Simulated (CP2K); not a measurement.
**ClF (chlorine monofluoride): B3LYP/6-31G(d) (spherical functions)**

Aim: the energy change on altering one bond length of ClF (chlorine monofluoride) at B3LYP/6-31G* (spherical functions), from 2 runs. 

Program for the calculation: CP2K 2026.2.

10 further runs of the same task are left out: 5 that didn't finish, 5 set aside as unsound or not needed.

**The experiment to reproduce.**

NIST CCCBDB quotes, for the gas: dipole moment 0.88 D.

The runs below are set against these values where they give the same quantity.

### 1 Starting point

ClF: 2 atoms, total charge 0, spin state singlet. As SMILES, `FCl`. Geometry: relaxed at PBE0-D4/def2-TZVP.

Bond lengths: F1–Cl2 1.620 Å.

### 2 A single-point energy at B3LYP/6-31G(d) (spherical functions)

Input file qs.inp:

```
&GLOBAL
 PROJECT_NAME qs
 RUN_TYPE ENERGY
 PRINT_LEVEL MEDIUM
&END
&FORCE_EVAL
 METHOD QUICKSTEP
 &DFT
  BASIS_SET_FILE_NAME ./6_31gs.basis
  POTENTIAL_FILE_NAME POTENTIAL
  CHARGE 0
  MULTIPLICITY 1
  ! Quickstep
  &QS
   METHOD GAPW
   EPS_DEFAULT 1.0E-10
  &END
  ! real-space grids
  &MGRID
   CUTOFF 280
   REL_CUTOFF 50
   NGRIDS 4
  &END
  &POISSON
   PERIODIC NONE
   POISSON_SOLVER MULTIPOLE
  &END
  &SCF
   SCF_GUESS ATOMIC
   EPS_SCF 1.0E-07
   MAX_SCF 150
   ADDED_MOS 5
   &DIAGONALIZATION
    ALGORITHM STANDARD
   &END
   &MIXING
    METHOD DIRECT_P_MIXING
    ALPHA 0.4
   &END
  &END
  ! functional
  &XC
   &XC_FUNCTIONAL
    &HYB_GGA_XC_B3LYP
    &END
   &END
   &HF
    FRACTION 0.2
    &SCREENING
     EPS_SCHWARZ 1.0E-10
     SCREEN_ON_INITIAL_P F
    &END
    &INTERACTION_POTENTIAL
     POTENTIAL_TYPE COULOMB
    &END
    &MEMORY
     MAX_MEMORY 1050
    &END
   &END
  &END
  ! extra output
  &PRINT
   &MOMENTS
    PERIODIC F
    REFERENCE COM
    MAX_MOMENT 1
   &END
   &MO ON
    ENERGIES T
    OCCUPATION_NUMBERS T
    NDIGITS 6
    &EACH
     QS_SCF 0
    &END
    ADD_LAST NUMERIC
   &END
   &LOWDIN ON
   &END
   &HIRSHFELD OFF
   &END
  &END
 &END
 ! structure
 &SUBSYS
  &CELL
   ABC [angstrom] 7 7 8.6
   PERIODIC NONE
  &END
  &COORD
   F      3.500000     3.500000     3.490165
   Cl     3.500000     3.500000     5.109835
  &END
  &KIND F
   BASIS_SET 6-31Gs
   POTENTIAL ALL
   LEBEDEV_GRID 194
   RADIAL_GRID 100
  &END
  &KIND Cl
   BASIS_SET 6-31Gs
   POTENTIAL ALL
   LEBEDEV_GRID 194
   RADIAL_GRID 100
  &END
 &END
&END
```

The run is started by

```console
$ OMP_NUM_THREADS=1 cp2k.psmp qs.inp > qs.out
```

The log of the run:

```text
CP2K| version string:                                       CP2K version 2026.2
[...]
 GLOBAL| Method name                                                        CP2K
[...]
 GLOBAL| Run type                                                         ENERGY
[...]
 DFT| Spin restricted Kohn-Sham (RKS) calculation                            RKS
 DFT| Multiplicity                                                             1
[...]
 DFT| Charge                                                                   0
[...]
 FUNCTIONAL| HYB_GGA_XC_B3LYP:
[...]
 QS| Method:                                                                GAPW
[...]
 QS| Density cutoff [a.u.]:                                                140.0
[...]
 QS| Relative density cutoff [a.u.]:                                        25.0
[...]
                             - Atoms:                                          2
[...]
                             - Spherical basis functions:                     32
[...]
 Number of electrons:                                                         26
[...]
     1 P_Mix/Diag. 0.40E+00    1.6     0.57003945      -560.0890319440 -5.60E+02
[...]
    13 DIIS/Diag.  0.18E-06    0.6     0.00000005      -559.9373021280  3.41E-13
  *** SCF run converged in    13 steps ***
[...]
  Overlap energy of the core charge distribution:               0.00000000223007
  Self energy of the core charge distribution:               -303.40581608150745
  Core Hamiltonian energy:                                   -270.25421594925854
  Hartree energy:                                              44.40102713809512
  Exchange-correlation energy:                                 -5.76339293213044
  Hartree-Fock Exchange energy:                                -7.51565427553810
[...]
                     Mulliken Population Analysis
 #  Atom  Element  Kind  Atomic population                           Net charge
       1     F        1          9.305162                             -0.305162
       2     Cl       2         16.694838                              0.305162
 # Total charge                             26.000000                 -0.000000
[...]
  Dipole moment [Debye]
    X=  0.1201403E-09 Y=  0.1201453E-09 Z=  0.8945753E+00  Total=      0.8945753
 ENERGY| Total FORCE_EVAL ( QS ) energy [hartree]           -559.937302127999146
[...]
```

Wall time 9.3 s (1 thread of Arm Neoverse V1, shared host); peak memory 0.33 GiB.

### 3 The distorted shape

Input file qs.inp:

```
&GLOBAL
  PROJECT qs
  RUN_TYPE ENERGY
  PRINT_LEVEL MEDIUM
&END GLOBAL

&FORCE_EVAL
  METHOD QS
  &DFT
    BASIS_SET_FILE_NAME ./6_31gs.basis
    POTENTIAL_FILE_NAME POTENTIAL
    CHARGE 0
    MULTIPLICITY 1
    # Quickstep
    &QS
      METHOD GAPW
      EPS_DEFAULT 1.0E-10
    &END QS
    # plane-wave cutoff in Ry
    &MGRID
      CUTOFF 280
      REL_CUTOFF 50
      NGRIDS 4
    &END MGRID
    # no periodic images
    &POISSON
      PERIODIC NONE
      POISSON_SOLVER MULTIPOLE
    &END POISSON
    # self-consistent field
    &SCF
      SCF_GUESS ATOMIC
      EPS_SCF 1.0E-07
      MAX_SCF 150
      ADDED_MOS 5
      &DIAGONALIZATION
        ALGORITHM STANDARD
      &END DIAGONALIZATION
      &MIXING
        METHOD DIRECT_P_MIXING
        ALPHA 0.4
      &END MIXING
    &END SCF
    &XC
      &XC_FUNCTIONAL
        &HYB_GGA_XC_B3LYP
        &END HYB_GGA_XC_B3LYP
      &END XC_FUNCTIONAL
      &HF
        FRACTION 0.2
        &SCREENING
          EPS_SCHWARZ 1.0E-10
          SCREEN_ON_INITIAL_P F
        &END SCREENING
        &INTERACTION_POTENTIAL
          POTENTIAL_TYPE COULOMB
        &END INTERACTION_POTENTIAL
        &MEMORY
          MAX_MEMORY 1050
        &END MEMORY
      &END HF
    &END XC
    &PRINT
      &MOMENTS
        PERIODIC F
        REFERENCE COM
        MAX_MOMENT 1
      &END MOMENTS
      &MO ON
        ENERGIES T
        OCCUPATION_NUMBERS T
        NDIGITS 6
        &EACH
          QS_SCF 0
        &END EACH
        ADD_LAST NUMERIC
      &END MO
      &LOWDIN ON
      &END LOWDIN
      &HIRSHFELD OFF
      &END HIRSHFELD
    &END PRINT
  &END DFT
  &SUBSYS
    # box in angstrom
    &CELL
      ABC [angstrom] 7 7 9.1
      PERIODIC NONE
    &END CELL
    &COORD
      UNIT bohr
      F      0.0000000     0.0000000    -0.8591451
      Cl     0.0000000     0.0000000     3.1198622
    &END COORD
    &TOPOLOGY
      &CENTER_COORDINATES
      &END CENTER_COORDINATES
    &END TOPOLOGY
    &KIND F
      BASIS_SET 6-31Gs
      POTENTIAL ALL
      LEBEDEV_GRID 194
      RADIAL_GRID 100
    &END KIND
    &KIND Cl
      BASIS_SET 6-31Gs
      POTENTIAL ALL
      LEBEDEV_GRID 194
      RADIAL_GRID 100
    &END KIND
  &END SUBSYS
&END FORCE_EVAL
```

The run is started by

```console
$ OMP_NUM_THREADS=1 cp2k.psmp qs.inp > qs.out
```

The log of the run:

```text
CP2K| version string:                                       CP2K version 2026.2
[...]
 GLOBAL| Method name                                                        CP2K
[...]
 GLOBAL| Run type                                                         ENERGY
[...]
 DFT| Spin restricted Kohn-Sham (RKS) calculation                            RKS
 DFT| Multiplicity                                                             1
[...]
 DFT| Charge                                                                   0
[...]
 FUNCTIONAL| HYB_GGA_XC_B3LYP:
[...]
 QS| Method:                                                                GAPW
[...]
 QS| Density cutoff [a.u.]:                                                140.0
[...]
 QS| Relative density cutoff [a.u.]:                                        25.0
[...]
                             - Atoms:                                          2
[...]
                             - Spherical basis functions:                     32
[...]
 Number of electrons:                                                         26
[...]
     1 P_Mix/Diag. 0.40E+00    1.6     0.69581601      -559.7878493860 -5.60E+02
[...]
    19 DIIS/Diag.  0.11E-06    0.6     0.00000003      -559.8896076738 -1.02E-12
  *** SCF run converged in    19 steps ***
[...]
  Overlap energy of the core charge distribution:               0.00000000000000
  Self energy of the core charge distribution:               -303.40581608150745
  Core Hamiltonian energy:                                   -270.65234342069039
  Hartree energy:                                              44.73465084833310
  Exchange-correlation energy:                                 -5.68669487695998
  Hartree-Fock Exchange energy:                                -7.48016592875608
[...]
                     Mulliken Population Analysis
 #  Atom  Element  Kind  Atomic population                           Net charge
       1     F        1          9.185765                             -0.185765
       2     Cl       2         16.814235                              0.185765
 # Total charge                             26.000000                  0.000000
[...]
  Dipole moment [Debye]
    X=  0.2072416E-10 Y=  0.2072434E-10 Z=  0.1460775E+01  Total=      1.4607755
 ENERGY| Total FORCE_EVAL ( QS ) energy [hartree]           -559.889607673806154
[...]
```

It took 13 s on 1 thread of Arm Neoverse V1, shared host; peak memory 0.34 GiB.

### 4 What came out

Level: B3LYP/6-31G* (spherical functions).

| quantity | value |
| --- | --- |
| first shape: total energy | -559.93730 Eh |
| first shape: dipole moment | 0.89 D |
| first shape: HOMO energy | -8.76 eV |
| first shape: LUMO energy | -2.78 eV |
| first shape: HOMO–LUMO gap | 5.98 eV |
| distorted shape: total energy | -559.88961 Eh |
| distorted shape: dipole moment | 1.46 D |
| distorted shape: HOMO energy | -9.81 eV |
| distorted shape: LUMO energy | -6.62 eV |
| distorted shape: HOMO–LUMO gap | 3.19 eV |
| energy change with the F1–Cl2 bond stretched from 1.620 to 2.106 Å | 1.298 eV |

**Reading.** With the F1–Cl2 bond stretched from 1.620 to 2.106 Å the energy rises by 1.30 eV (30 kcal/mol). The first shape isn't relaxed at this level, so the change isn't measured from a minimum. The measured dipole moment is 0.88 D (NIST CCCBDB); the computed value is 0.01 D (1.7 %) too high.
